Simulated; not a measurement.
In r²SCAN (plane waves, PAW), Os in the hcp (Mg type) structure (P6_3/mmc) relaxes to a = 2.738 Å, c = 4.318 Å. Os has 12 nearest neighbours from 2.68 Å (anticuboctahedral).

Electronic character: metallic (no gap).

Measured, for comparison: V (Å³/atom) 13.85 [static lattice; 0 K; as given in K. Lejaeghere, V. Van Speybroeck, G. Van Oost et al., Critical reviews in solid state and materials sciences (2013), arXiv:1204.2733] against 14.01. The calculation is for a static lattice.

The r²SCAN relaxation kept the symmetry of its start. No spin polarisation was allowed. Axis ratios of metals converge slowly with the k-mesh, so a and c are less sure than the volume. Scalar-relativistic: spin–orbit coupling is off unless named, which matters more the heavier the elements.

Potentials: the later of the program's two PAW sets.
